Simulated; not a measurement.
# Sn, first-principles data

Sn (diamond, space group No. 227), a = b = c = 6.5681 Å, α = β = γ = 90.00°; the cell used has 2 atoms.

Space group Fd-3m (No. 227), diamond; conventional cell a = b = c = 6.5681 Å, α = β = γ = 90.00°.

Method: r²SCAN (plane waves, PAW). Structure relaxed to zero pressure with the same functional. Other levels are named where they apply.

**Cell and energy**

```json
{
 "volume_per_atom": "35.42 Å³",
 "density": "5.57 g/cm³"
}
```

**Electronic structure**

```json
{
  "electronic_character": "no gap, with almost no states at the Fermi level (zero-gap or semimetallic)",
  "Density of states at the Fermi level": "0.00 states/eV per atom (mean over ±0.08 eV)",
  "Gap with spin–orbit coupling": "none (metallic)"
}
```

**Mechanics**

```json
{
  "Bulk modulus (Birch–Murnaghan fit)": "42.7 GPa",
  "Pressure derivative B′": "4.9",
  "Elastic constants (relaxed ions, GPa)": "C11 = 66.3, C12 = 30.9, C44 = 31.2",
  "mechanical_stability": "stable (all eigenvalues of C positive)",
  "hill_bulk_and_shear_moduli": "42.7 and 24.8 GPa",
  "Young's modulus": "62.4 GPa",
  "Poisson's ratio": "0.26",
  "debye_temperature_from_the_elastic_constants": "213 K"
}
```

**Phonons**

```json
{
 "highest_zone_centre_frequency": "187 cm⁻¹",
 "zone_centre_stability": "no imaginary mode at Γ"
}
```

Measured values beside these (the calculation is for a static lattice, so differences also hold thermal and zero-point effects unless the basis says static lattice):

```tsv
quantity	measured	r²SCAN	basis and source
gap (eV)	0.00	0.00 (0.00 with spin–orbit coupling)	temperature not stated; as given in arXiv:1807.05623
a (Å)	6.477	6.568	static lattice; 0 K; static lattice: zero-point anharmonic expansion removed; as given in Daniel Mejia-Rodriguez, S. B. Trickey, Physical review. B. (2018), arXiv:1807.09216
B₀ (GPa)	42.8	42.7	static lattice; 0 K; 0 K value with the zero-point phonon effect removed; as given in Daniel Mejia-Rodriguez, S. B. Trickey, Physical review. B. (2018), arXiv:1807.09216
C11 (GPa)	69.0	66.3	0 K or low temperature; as given in arXiv:2110.11888
C12 (GPa)	29.3	30.9	0 K or low temperature; as given in arXiv:2110.11888
C44 (GPa)	36.2	31.2	0 K or low temperature; as given in arXiv:2110.11888
```

This is a known low-temperature phase of the composition, computed here at zero pressure and temperature. Symmetry was held in the r²SCAN relaxation. As this level gives no gap, shear constants depend on the k-mesh and smearing (Fermi–Dirac, 0.1 eV here). As this level gives no gap, phonon frequencies hold no LO–TO term and depend on the k-mesh and smearing (Fermi–Dirac, 0.1 eV here). Scalar-relativistic: spin–orbit coupling is off unless named, which matters more the heavier the elements.

Potentials: the earlier of the program's two PAW sets. The files were generated under PBE; for other functionals the program regenerates the frozen cores, and for LDA and PBEsol the local potential too.
